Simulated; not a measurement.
## How well does each level of theory give the work function of the (100) face of fcc Rh?

Reference value: 5.3 ± 0.1 eV (measured, temperature not stated, our sources range from 5.11 to 5.30; as tabulated in Patra et al. (2017), arXiv:1702.08515).

Task: What do LDA, PBE, PBEsol, r²SCAN, HSE06 give, and how far is each from the reference?

Result: 
```
level (code)     value (eV)  difference (eV)
---------------  ----------  ---------------
LDA           5.48            +0.18
PBE           5.07            -0.23
PBEsol        5.21           -0.090
r²SCAN        5.09            -0.21
HSE06         5.16            -0.14
```

Any of these levels can be the nearest once the reference is moved by up to 0.19 eV (a margin picked here for doubts on the reference and the settings, and for temperature and zero-point motion) and values within 0.033 eV count as equal.

Computed faces are unreconstructed. HSE06: exact exchange on metals is sensitive to the k mesh and can open a false gap. HSE06: the run warned that the count of filled bands differs between k points. Values are at the level's own relaxed cell; HSE06 at the r²SCAN cell. The program's density-functional and Hartree–Fock values are scalar-relativistic unless marked +SOC, with PAW data made under PBE.

Differences are worked out from the printed values.

The program is a code for electronic structure.
